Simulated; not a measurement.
Where PBE holds and where it fails for tetradymite Bi₂Te₃

Programs: an electronic-structure code.

```json
[
 {"property": "lattice constant a (Å)", "PBE": "4.448", "LDA": "4.353", "PBEsol": "4.381", "r²SCAN": "4.419", "reference": "4.386*", "PBE less reference": "+1.41 %"},
 {"property": "lattice parameter c (Å)", "PBE": "32.058", "LDA": "29.881", "PBEsol": "30.310", "r²SCAN": "32.307", "reference": "30.497*", "PBE less reference": "+5.12 %"},
 {"property": "bulk modulus B0 (GPa)", "PBE": "10.9", "LDA": "40.8", "PBEsol": "33.5", "r²SCAN": "16.4", "reference": "37*", "PBE less reference": "not scored"},
 {"property": "cohesive energy (eV/atom)", "PBE": "2.70", "LDA": "3.58", "PBEsol": "3.08", "r²SCAN": "2.55", "reference": "–", "PBE less reference": "–"},
 {"property": "band gap (eV), at the measured cell, all with SOC", "PBE": "0.07", "LDA": "0.05", "PBEsol": "0.06", "r²SCAN": "0.13", "reference": "–", "PBE less reference": "–"},
 {"property": "formation enthalpy (eV/atom)", "PBE": "-0.241", "LDA": "-0.216", "PBEsol": "-0.225", "r²SCAN": "-0.272", "reference": "-0.163 ± 0.004*", "PBE less reference": "-0.078 eV/atom"},
 {"property": "interlayer binding energy (meV/Å²)", "PBE": "2.3", "LDA": "19.1", "PBEsol": "10.7", "r²SCAN": "5.3", "reference": "–", "PBE less reference": "–"},
 {"property": "direct gap at Γ (eV), at the measured cell, all with SOC", "PBE": "0.71", "LDA": "0.67", "PBEsol": "0.69", "r²SCAN": "0.65", "reference": "–", "PBE less reference": "–"}
]
```

PBE is well off the measurement for the lattice constant a (+1.41 %); lattice parameter c (+5.12 %).  In between, or not called against an uncorrected reference: formation enthalpy (-0.078 eV/atom). Where no measured value is used, PBE differs from r²SCAN by +0.15 eV/atom in the cohesive energy; from r²SCAN by -0.06 eV in the band gap; from r²SCAN by -57 % in the interlayer binding energy; from r²SCAN by +0.06 eV in the direct gap at Γ.

A star marks values at room or unstated temperature without corrections; heat and zero-point motion as a rule enlarge cells and lower moduli and gaps.

Called well off clearly beyond 0.200 eV/atom for the formation enthalpy (bounds picked here from the quality of each reference); the lattice constant a is called against an uncorrected reference, since a correction would as a rule widen the miss or is far smaller; the lattice parameter c is called against an uncorrected reference, since a correction would as a rule widen the miss or is far smaller.

Not scored: bulk modulus (sources at odds).

The references are measured values: lattice constant a unstated, lattice parameter c unstated, bulk modulus unstated, formation enthalpy room temperature, unchecked.

Unless a row names a cell, each level is at its own relaxed cell.

Density-functional gaps are differences of (generalised) Kohn–Sham levels.

Caveats: the cell comes from a level without a dispersion term, which matters for the spacing of layers, chains or molecules (PBE, LDA, PBEsol, r²SCAN). The program's density-functional and Hartree–Fock values are scalar-relativistic unless marked +SOC, with PAW data made under PBE.

References as tabulated in Luo et al. (2012), arXiv:1308.1523; Toher et al. (2017), arXiv:1611.05714; Wang et al. (2021), doi:10.1038/s41598-021-94550-5.
